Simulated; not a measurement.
# Computed properties of Sb2Pt

Sb₂Pt:
```yaml
crystal:
  lattice:
    - [6.55309, 0.00000, 0.00000]
    - [0.00000, 6.55309, 0.00000]
    - [0.00000, 0.00000, 6.55309]
  atoms:
    - { symbol: Pt, position: [0.00000, 0.00000, 0.00000] }
    - { symbol: Pt, position: [0.50000, 0.00000, 0.50000] }
    - { symbol: Pt, position: [0.50000, 0.50000, 0.00000] }
    - { symbol: Pt, position: [0.00000, 0.50000, 0.50000] }
    - { symbol: Sb, position: [0.37494, 0.37494, 0.37494] }
    - { symbol: Sb, position: [0.12506, 0.62506, 0.87494] }
    - { symbol: Sb, position: [0.87494, 0.12506, 0.62506] }
    - { symbol: Sb, position: [0.62506, 0.87494, 0.12506] }
    - { symbol: Sb, position: [0.62506, 0.62506, 0.62506] }
    - { symbol: Sb, position: [0.87494, 0.37494, 0.12506] }
    - { symbol: Sb, position: [0.12506, 0.87494, 0.37494] }
    - { symbol: Sb, position: [0.37494, 0.12506, 0.87494] }
```

Space group Pa-3 (No. 205); conventional cell a = 6.5531 Å, b = 6.5531 Å, c = 6.5531 Å, α = 90.00°, β = 90.00°, γ = 90.00°.

Method: PBE in a plane-wave PAW code. Structure relaxed to zero pressure with the same functional. Other levels are named where they apply.

**Cell and energy**

```yaml
volume_per_atom: 23.45 Å³
density: 10.35 g/cm³
Formation energy from the elements (no fitted shifts): -0.47 eV/atom
```

**Electronic structure**

```yaml
electronic_character: metallic (no gap)
Density of states at the Fermi level: 0.05 states/eV per atom (mean over ±0.08 eV)
Gap with spin–orbit coupling: none (metallic)
```

**Mechanics**

```yaml
Bulk modulus (Birch–Murnaghan fit): 104 GPa
Pressure derivative B′: 5.1
Elastic constants (relaxed ions, GPa): C11 = 206, C12 = 53.1, C44 = 42.8
mechanical_stability: stable (all eigenvalues of C positive)
hill_bulk_and_shear_moduli: 104 and 54.1 GPa
Young's modulus: 138 GPa
Poisson's ratio: 0.28
debye_temperature_from_the_elastic_constants: 265 K
```

**Phonons**

```yaml
highest_zone_centre_frequency: 185 cm⁻¹
zone_centre_stability: no imaginary mode at Γ
```

**Charges**

```yaml
bader_charges: Pt -0.86, Sb +0.43 e
```

Measured values beside these (the calculation is for a static lattice, so differences also hold thermal and zero-point effects unless the basis says static lattice):

| quantity | measured | PBE | basis and source |
|---|---|---|---|
| gap (eV) | 0.11 | 0.00 (0.00 with spin–orbit coupling) | 0 K or low temperature; as given in Y. Saeed, N. Singh, D. Parker et al., Journal of Applied Physics (2013), arXiv:1402.4256 |
| a (Å) | 6.440 | 6.553 | temperature not stated; as given in Y. Saeed, N. Singh, D. Parker et al., Journal of Applied Physics (2013), arXiv:1402.4256 |

The PBE relaxation kept the symmetry of its start. The run is not spin-polarised. As this level gives no gap, shear constants depend on the k-mesh and smearing (Fermi–Dirac, 0.1 eV here). As this level gives no gap, phonon frequencies hold no LO–TO term and depend on the k-mesh and smearing (Fermi–Dirac, 0.1 eV here). The references are the lowest solids computed at this level, not always the standard phases. Spin–orbit coupling is left out wherever it is not named.

Potentials: the later of the program's two PAW sets.
